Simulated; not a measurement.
With DFT-PBEsol with PAW potentials, LiTaO$_{3}$ in the trigonal phase (R3c; Li on 6a, Ta on 6a, O on 18b) relaxes to a = 5.140 Å, c = 13.771 Å. Ta has 6 nearest neighbours from 1.92 Å (octahedral). Its formation energy from the elements is -2724 meV/atom, with no fitted shifts.

It is gapped at this level: 3.79 eV (smallest direct gap 3.82 eV). HSE06 on the same cell gives 5.37 eV. Gap from PBEsol with spin–orbit coupling: 3.67 eV.

The bulk modulus is 1210 kbar. The relaxed-ion elastic constants in GPa are C11 = 231, C12 = 51.0, C13 = 82.4, C14 = -9.2, C33 = 271, C44 = 92.4. The elastic constants imply a Debye temperature near 519 K. Perturbation theory gives ε∞ = 5.06 (xx = yy), 5.17 (zz). Born charges are Li +1.12, Ta +7.29, O -2.80 e. Bader charges are Li +0.90, Ta +2.90, O -1.26 e.

Measured, for comparison: gap (eV) 3.93 [experimental column, as cited; temperature not stated; as given in arXiv:1204.4024] against 3.79 (3.67 with spin–orbit coupling); HSE06 5.37; ΔH_f (eV/atom) -2.94 [room temperature; 298 K; as given in Amanda Wang, Ryan Kingsbury, Matthew McDermott et al., Scientific Reports (2021), doi:10.1038/s41598-021-94550-5] against -2.72. The calculation is for a static lattice.

The cell was relaxed with PBEsol under the symmetry of its start. The run is not spin-polarised. The references are the lowest solids computed at this level, not always the standard phases (solids in place of the gases). Scalar-relativistic: spin–orbit coupling is off unless named, which matters more the heavier the elements.

Potentials: the later of the program's two PAW sets.
